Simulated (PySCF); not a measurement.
# `C=C=O`: ΔSCF against reference XPS values

Measured values to reproduce (core binding energies): C 1s of C1 291.13 eV [1]; C 1s of C2 294.73 eV [1]; O 1s of O3 540.25 eV [1]. Sources and the comparison follow the method.

Compound: C2H2O.
SMILES with atom numbers: `[CH2:1]=[C:2]=[O:3]`

The calculation used delta-SCF UKS SCAN, pcX-3 on the ionised atom, pcseg-2 elsewhere, spin-free X2C (PySCF 2.14.0). Binding energies are ΔSCF values: E(core-ionised, relaxed orbitals) − E(ground state) at a fixed geometry, referred to the vacuum level.

```json
{"atom": "C1", "environment": "outer carbon of cumulated double bonds", "level": "C 1s", "this calculation (eV)": "291.03", "reference (eV)": "291.13", "difference (eV)": "-0.10", "source": "[1]"}
{"atom": "C1", "environment": "outer carbon of cumulated double bonds", "level": "C 1s", "this calculation (eV)": "291.03", "reference (eV)": "291.15", "difference (eV)": "-0.12", "source": "[2]"}
{"atom": "C1", "environment": "outer carbon of cumulated double bonds", "level": "C 1s", "this calculation (eV)": "291.03", "reference (eV)": "292.41", "difference (eV)": "-1.38", "source": "[3]"}
{"atom": "C2", "environment": "central carbon of a ketene", "level": "C 1s", "this calculation (eV)": "294.59", "reference (eV)": "294.73", "difference (eV)": "-0.14", "source": "[1]"}
{"atom": "C2", "environment": "central carbon of a ketene", "level": "C 1s", "this calculation (eV)": "294.59", "reference (eV)": "294.74", "difference (eV)": "-0.15", "source": "[2]"}
{"atom": "C2", "environment": "central carbon of a ketene", "level": "C 1s", "this calculation (eV)": "294.59", "reference (eV)": "296.10", "difference (eV)": "-1.51", "source": "[3]"}
{"atom": "O3", "environment": "oxygen bonded to C", "level": "O 1s", "this calculation (eV)": "540.05", "reference (eV)": "540.17", "difference (eV)": "-0.12", "source": "[2]"}
{"atom": "O3", "environment": "oxygen bonded to C", "level": "O 1s", "this calculation (eV)": "540.05", "reference (eV)": "540.25", "difference (eV)": "-0.20", "source": "[1]"}
{"atom": "O3", "environment": "oxygen bonded to C", "level": "O 1s", "this calculation (eV)": "540.05", "reference (eV)": "542.13", "difference (eV)": "-2.08", "source": "[3]"}
```

[1] measured, gas; Reference energies for non-relativistic core ionization potentials, arXiv:2604.05920
[2] computed, CVS-FCI/ACVTZ, gas; Reference energies for non-relativistic core ionization potentials, arXiv:2604.05920 Note: vertical, non-relativistic; basis ACVTZ (aug-cc-pCVXZ family as the paper defines it).
[3] computed, CVS-FCI/ACVDZ, gas; Reference energies for non-relativistic core ionization potentials, arXiv:2604.05920 Note: vertical, non-relativistic; basis ACVDZ (aug-cc-pCVXZ family as the paper defines it).

**Question.** How well does this level of theory reproduce the measurements here?

**Answer.** Over the 3 different measured values (3 distinct lines) the mean signed difference is -0.15 eV, the mean unsigned one 0.15 eV and the largest 0.20 eV; the computed references in the table aren't counted. The calculation is vertical and has no vibrational structure, and measured positions depend on the energy calibration.

Lowest listed C 1s: C1, bonded to C (double bond) and 2 H. Highest, 3.56 eV above it: C2, bonded to O (double bond) and C (double bond). Summing the Pauling electronegativity differences to the bonded atoms, each weighted by its formal bond order, gives -0.70 for the lowest site and +1.78 for the highest.

The unrestricted hole states depart most from a pure doublet (⟨S²⟩ = 0.75; over 0.85 named) for C 1s of C2 (0.87), which makes this value less certain. Isolated species at its PBE0-D3(BJ)/def2-TZVP geometry, gas phase.

Run time: the PySCF run behind this (5 atoms in its input) took 9.6 s (wall time) on one thread of Arm Neoverse V2, with a peak memory of 0.52 GiB. The host was shared with other jobs.
